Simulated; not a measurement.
# ZnAu, first-principles data

ZnAu:
```cif
data_AuZn
_chemical_formula_sum 'Zn1 Au1'
_space_group_name_H-M_alt 'P 1'
_space_group_IT_number 1
_cell_length_a 3.09575
_cell_length_b 3.09575
_cell_length_c 3.09575
_cell_angle_alpha 90.000
_cell_angle_beta 90.000
_cell_angle_gamma 90.000
loop_
_space_group_symop_operation_xyz
  'x, y, z'
loop_
_atom_site_label
_atom_site_type_symbol
_atom_site_fract_x
_atom_site_fract_y
_atom_site_fract_z
_atom_site_occupancy
Zn1 Zn 0.50000 0.50000 0.50000 1
Au1 Au 0.00000 0.00000 0.00000 1
```

Space group Pm-3m (No. 221), CsCl type; conventional cell a = b = c = 3.096 Å, α = β = γ = 90.00°.

Method: LDA in a plane-wave PAW code. Geometry: relaxed at this level of theory. Other levels are named where they apply.

### Cell and energy

```yaml
volume_per_atom: 14.83 Å³
density: 14.68 g/cm³
Formation energy from the elements (no fitted shifts): -223 meV/atom
```

### Electronic structure

```yaml
electronic_character: metallic (no gap)
Density of states at the Fermi level: 0.24 states/eV per atom (mean over ±0.08 eV)
```

### Mechanics

```yaml
Bulk modulus (Birch–Murnaghan fit): 159 GPa
Pressure derivative B′: 5.4
Elastic constants (relaxed ions, GPa): C11 = 164, C12 = 156, C44 = 59.5
mechanical_stability: stable (all eigenvalues of C positive)
```

### Phonons

```yaml
highest_zone_centre_frequency: 4.47 THz
zone_centre_stability: no imaginary mode at Γ
```

Measured values beside these (the calculation is for a static lattice, so differences also hold thermal and zero-point effects unless the basis says static lattice):

```tsv
quantity	measured	LDA	basis and source
B₀ (GPa)	131	159	temperature not stated; as given in Niraj K. Nepal, Santosh Adhikari, Bimal Neupane et al., Physical review. B. (2020), arXiv:2007.11150
ΔH_f (eV/atom)	-0.23	-0.22	temperature not stated; as given in Niraj K. Nepal, Santosh Adhikari, Bimal Neupane et al., Physical review. B. (2020), arXiv:2007.11150
```

Symmetry was held in the LDA relaxation. As this level gives no gap, shear constants depend on the k-mesh and smearing (Fermi–Dirac, 0.1 eV here). As this level gives no gap, phonon frequencies hold no LO–TO term and depend on the k-mesh and smearing (Fermi–Dirac, 0.1 eV here). The references are the lowest solids computed at this level, not always the standard phases. Spin–orbit coupling is left out wherever it is not named.

Potentials: the later of the program's two PAW sets.
